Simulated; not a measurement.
According to the unnamed program at the PBEsol level (PAW), MgS in the rock salt structure (Fm-3m) relaxes to a = 5.182 Å. Mg has 6 nearest neighbours from 2.59 Å (octahedral); S has 6 nearest neighbours from 2.59 Å (octahedral). Against the elements it lies at -1.49 eV/atom, with no fitted shifts.

It is gapped at this level: 2.73 eV (indirect). The valence maximum lies at Γ and the conduction minimum at X (3 equivalent valleys). The screened hybrid HSE06 puts the gap at 3.83 eV. Electrons at the band edge weigh 0.29, 0.29, 0.53 mₑ (principal values).

An equation-of-state fit gives a bulk modulus of 78.1 GPa. The relaxed-ion elastic constants in GPa are C11 = 153, C12 = 40.9, C44 = 54.2. The elastic constants imply a Debye temperature near 574 K. Perturbation theory gives ε∞ = 5.53. Letting the ions move raises it to ε0 = 14.8. Born charges are Mg +2.31, S -2.31 e. The phonon dispersion is stable (no imaginary branch). Without the LO–TO term the highest mode at Γ lies at 30.1 meV.

Measured, for comparison: a (Å) 5.188 [static lattice; 0 K; as given in Tamar Goldzak, Xiao Wang, Hong-Zhou Ye et al., The Journal of Chemical Physics (2022), arXiv:2208.04865] against 5.182; B₀ (GPa) 81.0 [static lattice; 0 K; as given in Tamar Goldzak, Xiao Wang, Hong-Zhou Ye et al., The Journal of Chemical Physics (2022), arXiv:2208.04865] against 78.1; ω_TO (cm⁻¹) 240 [temperature not stated; as given in Artem Chmeruk, Maribel Núñez-Valdez, Applied Physics A (2023), arXiv:2212.11645] against 243. The calculation is for a static lattice.

Symmetry was held in the PBEsol relaxation. The references are the lowest solids computed at this level, not always the standard phases.

Potentials: the earlier of the program's two PAW sets. The files were generated under PBE; for other functionals the program regenerates the frozen cores, and for LDA and PBEsol the local potential too.
